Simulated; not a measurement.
**H2S (singlet): one geometry, many settings at angle H2–S1–H3 = 125.3°**

What do other methods and options give for H2S (singlet) at this geometry, and how long do they take?

Program: an electronic-structure code, Gaussian basis. Level of theory: the settings change from run to run. These are calculated values, not measurements.

14 further runs of the same task are left out: 11 that didn't finish, 3 set aside as unsound or not needed. Runs told in other sessions of the task aren't counted.

### Step 1. The system

The geometry derives from a PBE0/def2-TZVP stationary point (not a proven minimum). One angle is set to the value named; bond lengths are kept.

3 atoms, charge 0, spin multiplicity 1.

Atoms are counted from 1 here; the program's logs count them from 0.

Bond lengths: S1–H2 1.341 Å, S1–H3 1.341 Å. Angles: H2–S1–H3 125.3°.

### Step 2. CASCI(4,3)/cc-pVDZ

in.yaml

```yaml
crystal:
  periodic: [false, false, false]
  atoms:
    - {symbol: S, position_ang: [0.000000, -0.036447, 0.000000]}
    - {symbol: H, position_ang: [0.000000, 0.579733, -1.191270]}
    - {symbol: H, position_ang: [0.000000, 0.579729, 1.191272]}
basis:
  gaussian: {orbitals: cc-pVDZ}
correlation: {active_space: {window: {electrons: 4, orbitals: 3}, fixed_orbitals: true}}
```

Run with:

```bash
> dft run in.yaml --threads 1 --pin off --events-out ev --progress --plain --max-ram 2393MiB
```

The log of the run:

```text
Functional definition: HF
  name "HF"
  cite "Fock, Z. Phys. 61, 126 (1930) doi:10.1007/BF01340294"
  parent pbe
  exchange = exact_x
  correlation = 0
282 factors; integrals over basis functions are off by at most 1.5e-3 eV
mean field evaluation 1: about -10847.6710 eV, gradient 1.2e1 eV
mean field evaluation 2: about -10847.6717 eV, gradient 1.2e1 eV
mean field evaluation 4: about -10848.2678 eV, gradient 1.0e0 eV
mean field evaluation 8: about -10848.2763 eV, gradient 1.5e-3 eV
mean field -10848.27625620 eV, -398.6667991895 hartree, gradient 2.0e-6 eV, S^2 0.000000; 0 other end points of the search recorded, 0 dependent functions left out
reference -10848.27625620 eV, -398.6667991895 hartree; 9, 9 occupied and 19, 19 virtual orbitals, 282 factors
state -10848.30591047 eV, -398.6678889640 hartree
Total energy: -10848.30591047 eV, -398.6678889640 hartree
```

Run time: 0.09 s. Hardware: 1 thread of INTEL XEON PLATINUM 8581C at 2.10GHz, shared host.

From the report: 5 determinants; active occupations 2.00, 2.00, 0.00.

### Step 3. MP2 on RHF/def2-TZVP

Edit in.yaml of step 2 so:

```diff
@@ -7,3 +7,4 @@
 basis:
-  gaussian: {orbitals: cc-pVDZ}
-correlation: {active_space: {window: {electrons: 4, orbitals: 3}, fixed_orbitals: true}}
+  gaussian: {orbitals: def2-TZVP, point_charges: [{charge: -1.00, position_ang: [4.519, 0.772, -0.444]}]}
+magnetization: {spin_polarized: false}
+correlation: {method: mp2, electrons: outside_noble_gas}
```

Launched as before.

The log of the run:

```text
Functional definition: HF
  name "HF"
  cite "Fock, Z. Phys. 61, 126 (1930) doi:10.1007/BF01340294"
  parent pbe
  exchange = exact_x
  correlation = 0
317 factors; integrals over basis functions are off by at most 9.6e-4 eV
mean field evaluation 1: about -10847.8757 eV, gradient 1.2e1 eV
mean field evaluation 2: about -10847.8762 eV, gradient 1.2e1 eV
mean field evaluation 4: about -10848.5371 eV, gradient 1.4e0 eV
mean field evaluation 8: about -10848.5533 eV, gradient 1.6e-4 eV
mean field -10848.55326862 eV, -398.6769792083 hartree, gradient 1.6e-6 eV, S^2 0.000000; 0 other end points of the search recorded, 0 dependent functions left out
5 core orbitals not correlated: weight in the atoms' cores, before any rotation towards them, 1.000 or more for the frozen orbitals, at most 0.000 for the correlated occupied ones
reference -10848.55326862 eV, -398.6769792083 hartree; 4, 4 occupied and 40, 40 virtual orbitals, 317 factors
second order -4.96259033 eV of doubles, -0.00000000 eV of singles
Total energy: -10853.51585895 eV, -398.8593510392 hartree
```

Wall time 0.15 s (1 thread of INTEL XEON PLATINUM 8581C at 2.10GHz, shared host).

### Step 4. CCSD on UHF/cc-pVTZ

in.yaml

```yaml
crystal:
  periodic: [false, false, false]
  atoms:
    - {symbol: S, position_ang: [0.000000, -0.036447, 0.000000]}
    - {symbol: H, position_ang: [0.000000, 0.579733, -1.191270]}
    - {symbol: H, position_ang: [0.000000, 0.579729, 1.191272]}
basis:
  gaussian: {orbitals: cc-pVTZ}
magnetization: {spin_polarized: true, initial_magnetization: 0}
hamiltonian: {pseudopotentials: {relativity: scalar}}
correlation: {method: ccsd, electrons: valence}
```

Same command.

The log of the run:

```text
Functional definition: HF
  name "HF"
  cite "Fock, Z. Phys. 61, 126 (1930) doi:10.1007/BF01340294"
  parent pbe
  exchange = exact_x
  correlation = 0
339 factors; integrals over basis functions are off by at most 9.9e-4 eV
mean field evaluation 1: about -10874.2538 eV, gradient 8.5e0 eV
mean field evaluation 2: about -10874.2540 eV, gradient 8.5e0 eV
mean field evaluation 4: about -10874.8842 eV, gradient 9.5e-1 eV
mean field evaluation 8: about -10874.8985 eV, gradient 2.0e-3 eV
mean field evaluation 16: about -10874.8973 eV, gradient 2.5e-1 eV
mean field -10874.89854380 eV, -399.6451502138 hartree, gradient 8.0e-7 eV, S^2 0.000000; 0 other end points of the search recorded, 0 dependent functions left out
5 core orbitals not correlated: weight in the atoms' cores, before any rotation towards them, 1.000 or more for the frozen orbitals, at most 0.000 for the correlated occupied ones
reference -10874.89854380 eV, -399.6451502138 hartree; 4, 4 occupied and 53, 53 virtual orbitals, 339 factors
second order -5.20880854 eV of doubles, -0.00000000 eV of singles
cycle   1  -5.68812957 eV  change   -4.8e-1 eV  update   4.8e-2
cycle   2  -5.85531204 eV  change   -1.7e-1 eV  update   1.6e-2
cycle   3  -5.86552698 eV  change   -1.0e-2 eV  update   3.9e-3
cycle   4  -5.86511641 eV  change    4.1e-4 eV  update   1.1e-3
cycle   5  -5.86470354 eV  change    4.1e-4 eV  update   3.1e-4
cycle   6  -5.86472256 eV  change   -1.9e-5 eV  update   1.2e-4
cycle   7  -5.86471947 eV  change    3.1e-6 eV  update   4.3e-5
cycle   8  -5.86471619 eV  change    3.3e-6 eV  update   1.2e-5
cycle   9  -5.86471456 eV  change    1.6e-6 eV  update   2.4e-6
Total energy: -10880.76325837 eV, -399.8606744987 hartree
Relativity: scalar
```

It took 0.75 s on 1 thread of INTEL XEON PLATINUM 8581C at 2.10GHz, shared host.

From the report: ⟨S²⟩ of the determinant 0.000 (pure singlet: 0.00); correlation -5.8647 eV; T1 0.009; largest double amplitude 0.04.

### Step 5. MRCISD+Q(relaxed)(2,4)/cc-pVDZ

in.yaml

```yaml
crystal:
  periodic: [false, false, false]
  atoms:
    - {symbol: S, position_ang: [0.000000, -0.036447, 0.000000]}
    - {symbol: H, position_ang: [0.000000, 0.579733, -1.191270]}
    - {symbol: H, position_ang: [0.000000, 0.579729, 1.191272]}
basis:
  gaussian: {orbitals: cc-pVDZ, point_charges: [{charge: -0.50, position_ang: [3.578, -0.045, -0.242]}]}
correlation: {method: fic_mrcisd_q_relaxed, electrons: outside_noble_gas, active_space: {window: {electrons: 2, orbitals: 4}, states: [{multiplicity: 1, weights: [0.5, 1, 0.5, 0.5]}, {multiplicity: 3, weights: [1]}]}}
```

The command is unchanged.

The log of the run:

```text
Functional definition: HF
  name "HF"
  cite "Fock, Z. Phys. 61, 126 (1930) doi:10.1007/BF01340294"
  parent pbe
  exchange = exact_x
  correlation = 0
507 factors; integrals over basis functions are off by at most 1.3e-7 eV
mean field evaluation 1: about -10847.5694 eV, gradient 1.2e1 eV
mean field evaluation 2: about -10847.5701 eV, gradient 1.2e1 eV
mean field evaluation 4: about -10848.1677 eV, gradient 1.1e0 eV
mean field evaluation 8: about -10848.1764 eV, gradient 1.5e-3 eV
mean field -10848.17640336 eV, -398.6631296654 hartree, gradient 1.9e-6 eV, S^2 0.000000; 0 other end points of the search recorded, 0 dependent functions left out
reference -10848.17640336 eV, -398.6631296654 hartree; 9, 9 occupied and 19, 19 virtual orbitals, 507 factors
state -10848.02409301 eV, -398.6575323632 hartree
state -10842.64340072 eV, -398.4597955689 hartree
state -10840.58230069 eV, -398.3840515397 hartree
state -10834.83324411 eV, -398.1727776072 hartree
contracted CI cycle   1: correlation -0.00000000 eV, -0.0000000000 hartree, residual 1.69e1 eV
contracted CI cycle   2: correlation -4.26725166 eV, -0.1568186062 hartree, residual 3.40e0 eV
contracted CI cycle   3: correlation -4.46721570 eV, -0.1641671491 hartree, residual 9.01e-1 eV
contracted CI cycle   4: correlation -4.48218505 eV, -0.1647172626 hartree, residual 2.60e-1 eV
contracted CI cycle   5: correlation -4.48347061 eV, -0.1647645059 hartree, residual 8.41e-2 eV
contracted CI cycle   6: correlation -4.48361486 eV, -0.1647698069 hartree, residual 2.82e-2 eV
contracted CI cycle   7: correlation -4.48363071 eV, -0.1647703894 hartree, residual 8.98e-3 eV
contracted CI cycle   8: correlation -4.48363227 eV, -0.1647704467 hartree, residual 3.05e-3 eV
contracted CI cycle   9: correlation -4.48363246 eV, -0.1647704537 hartree, residual 1.09e-3 eV
contracted CI cycle  10: correlation -4.48363248 eV, -0.1647704546 hartree, residual 3.80e-4 eV
state -10848.02409301 eV, -398.6575323632 hartree; corrected -10852.87309318 eV, -398.8357298327 hartree
contracted CI cycle   1: correlation 0.00000000 eV, 0.0000000000 hartree, residual 1.65e1 eV
contracted CI cycle   2: correlation -4.26086393 eV, -0.1565838612 hartree, residual 2.71e0 eV
contracted CI cycle   3: correlation -4.39599869 eV, -0.1615499722 hartree, residual 8.47e-1 eV
contracted CI cycle   4: correlation -4.40700794 eV, -0.1619545547 hartree, residual 3.14e-1 eV
contracted CI cycle   5: correlation -4.40153538 eV, -0.1617534418 hartree, residual 6.26e-1 eV
contracted CI cycle   6: correlation -4.40569394 eV, -0.1619062659 hartree, residual 1.80e-1 eV
contracted CI cycle   7: correlation -4.40636838 eV, -0.1619310513 hartree, residual 6.04e-2 eV
contracted CI cycle   8: correlation -4.40644494 eV, -0.1619338649 hartree, residual 1.91e-2 eV
contracted CI cycle   9: correlation -4.40645475 eV, -0.1619342251 hartree, residual 1.47e-2 eV
contracted CI cycle  10: correlation -4.40645477 eV, -0.1619342260 hartree, residual 1.64e-2 eV
contracted CI cycle  11: correlation -4.40645320 eV, -0.1619341684 hartree, residual 5.56e-3 eV
contracted CI cycle  12: correlation -4.40645410 eV, -0.1619342014 hartree, residual 3.01e-3 eV
contracted CI cycle  13: correlation -4.40645436 eV, -0.1619342110 hartree, residual 1.56e-3 eV
contracted CI cycle  14: correlation -4.40645443 eV, -0.1619342136 hartree, residual 9.05e-4 eV
state -10842.64340072 eV, -398.4597955689 hartree; corrected -10847.42309200 eV, -398.6354459836 hartree
contracted CI cycle   1: correlation 0.00000000 eV, 0.0000000000 hartree, residual 1.65e1 eV
contracted CI cycle   2: correlation -4.26118436 eV, -0.1565956370 hartree, residual 2.75e0 eV
contracted CI cycle   3: correlation -4.40539705 eV, -0.1618953556 hartree, residual 7.20e-1 eV
contracted CI cycle   4: correlation -4.41532575 eV, -0.1622602285 hartree, residual 1.90e-1 eV
contracted CI cycle   5: correlation -4.41600254 eV, -0.1622851002 hartree, residual 6.31e-2 eV
contracted CI cycle   6: correlation -4.41606645 eV, -0.1622874486 hartree, residual 2.60e-2 eV
contracted CI cycle   7: correlation -4.41609422 eV, -0.1622884692 hartree, residual 2.34e-2 eV
contracted CI cycle   8: correlation -4.41611300 eV, -0.1622891595 hartree, residual 2.59e-2 eV
contracted CI cycle   9: correlation -4.41610748 eV, -0.1622889566 hartree, residual 2.69e-2 eV
contracted CI cycle  10: correlation -4.41618259 eV, -0.1622917170 hartree, residual 7.74e-2 eV
contracted CI cycle  11: correlation -4.41567580 eV, -0.1622730925 hartree, residual 1.17e-1 eV
contracted CI cycle  12: correlation -4.41585198 eV, -0.1622795672 hartree, residual 2.29e-2 eV
contracted CI cycle  13: correlation -4.41586346 eV, -0.1622799889 hartree, residual 9.12e-3 eV
contracted CI cycle  14: correlation -4.41586554 eV, -0.1622800653 hartree, residual 3.49e-3 eV
contracted CI cycle  15: correlation -4.41586582 eV, -0.1622800759 hartree, residual 1.59e-3 eV
contracted CI cycle  16: correlation -4.41586575 eV, -0.1622800730 hartree, residual 4.51e-3 eV
contracted CI cycle  17: correlation -4.41586580 eV, -0.1622800750 hartree, residual 4.68e-3 eV
contracted CI cycle  18: correlation -4.41586592 eV, -0.1622800794 hartree, residual 7.90e-4 eV
state -10840.58230069 eV, -398.3840515397 hartree; corrected -10845.38415428 eV, -398.5605164044 hartree
contracted CI cycle   1: correlation 0.00000000 eV, 0.0000000000 hartree, residual 1.68e1 eV
contracted CI cycle   2: correlation -4.66855173 eV, -0.1715661115 hartree, residual 3.21e0 eV
contracted CI cycle   3: correlation -4.90666854 eV, -0.1803167429 hartree, residual 1.24e0 eV
contracted CI cycle   4: correlation -4.95451505 eV, -0.1820750699 hartree, residual 8.92e-1 eV
contracted CI cycle   5: correlation -5.04479665 eV, -0.1853928574 hartree, residual 2.47e0 eV
contracted CI cycle   6: correlation -4.91981926 eV, -0.1808000231 hartree, residual 2.41e0 eV
contracted CI cycle   7: correlation -4.92202309 eV, -0.1808810122 hartree, residual 1.78e0 eV
contracted CI cycle   8: correlation -4.91484523 eV, -0.1806172308 hartree, residual 6.19e-1 eV
contracted CI cycle   9: correlation -4.91477352 eV, -0.1806145955 hartree, residual 6.73e-1 eV
contracted CI cycle  10: correlation -4.91743530 eV, -0.1807124140 hartree, residual 8.34e-1 eV
contracted CI cycle  11: correlation -4.92378621 eV, -0.1809458059 hartree, residual 2.14e-1 eV
contracted CI cycle  12: correlation -4.92405462 eV, -0.1809556697 hartree, residual 1.94e-1 eV
contracted CI cycle  13: correlation -4.92387386 eV, -0.1809490270 hartree, residual 2.07e-1 eV
contracted CI cycle  14: correlation -4.92478044 eV, -0.1809823429 hartree, residual 8.69e-2 eV
contracted CI cycle  15: correlation -4.92498964 eV, -0.1809900310 hartree, residual 4.93e-2 eV
contracted CI cycle  16: correlation -4.92507284 eV, -0.1809930884 hartree, residual 3.45e-2 eV
contracted CI cycle  17: correlation -4.92479757 eV, -0.1809829725 hartree, residual 5.07e-1 eV
contracted CI cycle  18: correlation -4.92481140 eV, -0.1809834810 hartree, residual 5.36e-1 eV
contracted CI cycle  19: correlation -4.92607103 eV, -0.1810297713 hartree, residual 9.35e-1 eV
contracted CI cycle  20: correlation -4.92503004 eV, -0.1809915158 hartree, residual 3.28e-2 eV
contracted CI cycle  21: correlation -4.92510541 eV, -0.1809942855 hartree, residual 1.34e-1 eV
contracted CI cycle  22: correlation -4.92505791 eV, -0.1809925398 hartree, residual 1.67e-2 eV
contracted CI cycle  23: correlation -4.92505810 eV, -0.1809925469 hartree, residual 2.21e-2 eV
contracted CI cycle  24: correlation -4.92505567 eV, -0.1809924576 hartree, residual 9.37e-3 eV
contracted CI cycle  25: correlation -4.92505703 eV, -0.1809925073 hartree, residual 4.00e-3 eV
contracted CI cycle  26: correlation -4.92505747 eV, -0.1809925238 hartree, residual 2.02e-3 eV
contracted CI cycle  27: correlation -4.92505757 eV, -0.1809925273 hartree, residual 1.19e-3 eV
contracted CI cycle  28: correlation -4.92505757 eV, -0.1809925273 hartree, residual 1.31e-3 eV
contracted CI cycle  29: correlation -4.92505763 eV, -0.1809925296 hartree, residual 2.14e-3 eV
contracted CI cycle  30: correlation -4.92506319 eV, -0.1809927340 hartree, residual 8.10e-2 eV
contracted CI cycle  31: correlation -4.92505743 eV, -0.1809925223 hartree, residual 1.80e-3 eV
contracted CI cycle  32: correlation -4.92505615 eV, -0.1809924753 hartree, residual 4.12e-2 eV
contracted CI cycle  33: correlation -4.92505754 eV, -0.1809925263 hartree, residual 2.08e-3 eV
contracted CI cycle  34: correlation -4.92505769 eV, -0.1809925317 hartree, residual 3.94e-3 eV
contracted CI cycle  35: correlation -4.92505759 eV, -0.1809925281 hartree, residual 1.25e-3 eV
contracted CI cycle  36: correlation -4.92505763 eV, -0.1809925294 hartree, residual 1.39e-3 eV
contracted CI cycle  37: correlation -4.92505774 eV, -0.1809925335 hartree, residual 1.84e-3 eV
contracted CI cycle  38: correlation -4.92505778 eV, -0.1809925351 hartree, residual 1.24e-3 eV
state -10834.83324411 eV, -398.1727776072 hartree; corrected -10840.40207008 eV, -398.3774281872 hartree
state -10843.80698386 eV, -398.5025564603 hartree
contracted CI cycle   1: correlation 0.00000000 eV, 0.0000000000 hartree, residual 1.63e1 eV
contracted CI cycle   2: correlation -4.04999034 eV, -0.1488343998 hartree, residual 2.47e0 eV
contracted CI cycle   3: correlation -4.16065966 eV, -0.1529014223 hartree, residual 5.39e-1 eV
contracted CI cycle   4: correlation -4.16599366 eV, -0.1530974432 hartree, residual 1.24e-1 eV
contracted CI cycle   5: correlation -4.16628454 eV, -0.1531081330 hartree, residual 3.12e-2 eV
contracted CI cycle   6: correlation -4.16630248 eV, -0.1531087922 hartree, residual 7.43e-3 eV
contracted CI cycle   7: correlation -4.16630351 eV, -0.1531088301 hartree, residual 1.92e-3 eV
contracted CI cycle   8: correlation -4.16630360 eV, -0.1531088331 hartree, residual 6.73e-4 eV
state -10843.80698386 eV, -398.5025564603 hartree; corrected -10848.28469108 eV, -398.6671091657 hartree
Total energy: -10847.15355482 eV, -398.6255406747 hartree
```

Run time: 1.1 s. Hardware: 1 thread of INTEL XEON PLATINUM 8581C at 2.10GHz, shared host.

From the report: 16 determinants; active occupations (of the averaged states) 1.00, 0.84, 0.16, 0.00.

### Step 6. NEVPT2(2,9)/cc-pVDZ

in.yaml

```yaml
crystal:
  periodic: [false, false, false]
  atoms:
    - {symbol: S, position_ang: [0.000000, -0.036447, 0.000000]}
    - {symbol: H, position_ang: [0.000000, 0.579733, -1.191270]}
    - {symbol: H, position_ang: [0.000000, 0.579729, 1.191272]}
basis:
  gaussian: {orbitals: cc-pVDZ}
correlation: {method: sc_nevpt2, electrons: outside_noble_gas, active_space: {window: {electrons: 2, orbitals: 9}}}
scf: {lower_state_search: off}
```

Same command.

The log of the run:

```text
Functional definition: HF
  name "HF"
  cite "Fock, Z. Phys. 61, 126 (1930) doi:10.1007/BF01340294"
  parent pbe
  exchange = exact_x
  correlation = 0
these checks for a lower state are left out or cut short: stability, starts, cluster_reference, orbital_swaps, neighbouring_geometries, increment
282 factors; integrals over basis functions are off by at most 1.5e-3 eV
mean field evaluation 1: about -10847.6710 eV, gradient 1.2e1 eV
mean field evaluation 2: about -10847.6717 eV, gradient 1.2e1 eV
mean field evaluation 4: about -10848.2678 eV, gradient 1.0e0 eV
mean field evaluation 8: about -10848.2763 eV, gradient 1.5e-3 eV
mean field -10848.27625620 eV, -398.6667991895 hartree, gradient 2.0e-6 eV, S^2 0.000000; 0 other end points of the search recorded, 0 dependent functions left out
reference -10848.27625620 eV, -398.6667991895 hartree; 9, 9 occupied and 19, 19 virtual orbitals, 282 factors
state -10848.84775164 eV, -398.6878012597 hartree
state -10848.84775164 eV, -398.6878012597 hartree; corrected -10851.93855404 eV, -398.8013861530 hartree
WARN: 2 active orbitals are nearly empty or full. The corrections depend on them more than the energy does, and are more stable in an active space without them
Total energy: -10851.93855404 eV, -398.8013861530 hartree
Checks for a lower state left out: stability, starts, cluster_reference, orbital_swaps, neighbouring_geometries, increment
```

It took 1.1 s on 1 thread of INTEL XEON PLATINUM 8581C at 2.10GHz, shared host.

From the report: 45 determinants; active occupations 1.97, 0.01, 0.01, 0.00, 0.00, 0.00, 0.00, 0.00, 0.00. The report marks this result as in doubt.

### Step 7. BCCD(T) on RHF/6-31++G**

in.yaml

```yaml
crystal:
  periodic: [false, false, false]
  atoms:
    - {symbol: S, position_ang: [0.000000, -0.036447, 0.000000]}
    - {symbol: H, position_ang: [0.000000, 0.579733, -1.191270]}
    - {symbol: H, position_ang: [0.000000, 0.579729, 1.191272]}
basis:
  gaussian: {orbitals: "6-31++G**"}
magnetization: {spin_polarized: false}
correlation: {method: bccd_t, electrons: outside_noble_gas}
```

Same command.

The log of the run:

```text
Functional definition: HF
  name "HF"
  cite "Fock, Z. Phys. 61, 126 (1930) doi:10.1007/BF01340294"
  parent pbe
  exchange = exact_x
  correlation = 0
310 factors; integrals over basis functions are off by at most 8.8e-4 eV
mean field evaluation 1: about -10847.0873 eV, gradient 1.2e1 eV
mean field evaluation 2: about -10847.0890 eV, gradient 1.2e1 eV
mean field evaluation 4: about -10847.7502 eV, gradient 1.1e0 eV
mean field evaluation 8: about -10847.7610 eV, gradient 1.0e-3 eV
mean field evaluation 16: about -10847.7610 eV, gradient 6.4e-2 eV
mean field -10847.76103855 eV, -398.6478652903 hartree, gradient 1.1e-6 eV, S^2 0.000000; 0 other end points of the search recorded, 0 dependent functions left out
5 core orbitals not correlated: weight in the atoms' cores, before any rotation towards them, 1.000 or more for the frozen orbitals, at most 0.000 for the correlated occupied ones
reference -10847.76103855 eV, -398.6478652903 hartree; 4, 4 occupied and 26, 26 virtual orbitals, 310 factors
second order -3.71233539 eV of doubles, -0.00000000 eV of singles
cycle   1  -4.15662506 eV  change   -4.4e-1 eV  update   4.4e-2
cycle   2  -4.29412719 eV  change   -1.4e-1 eV  update   1.5e-2
cycle   3  -4.30240338 eV  change   -8.3e-3 eV  update   3.1e-3
cycle   4  -4.30212627 eV  change    2.8e-4 eV  update   7.5e-4
cycle   5  -4.30201414 eV  change    1.1e-4 eV  update   1.7e-4
cycle   6  -4.30202683 eV  change   -1.3e-5 eV  update   4.3e-5
cycle   7  -4.30203697 eV  change   -1.0e-5 eV  update   1.5e-5
cycle   8  -4.30203800 eV  change   -1.0e-6 eV  update   5.1e-6
perturbative correction -0.09702588 eV, -0.0035656352 hartree
Total energy: -10852.16010243 eV, -398.8095279059 hartree
```

Wall time 0.27 s (1 thread of INTEL XEON PLATINUM 8581C at 2.10GHz, shared host).

From the report: correlation -4.3991 eV; largest double amplitude 0.04.

(Continued in part 2 of 2.)

Hardware used for the timed runs behind this: one thread of Intel Xeon Platinum 8581C. The machines were shared with other jobs. The program was a development build.
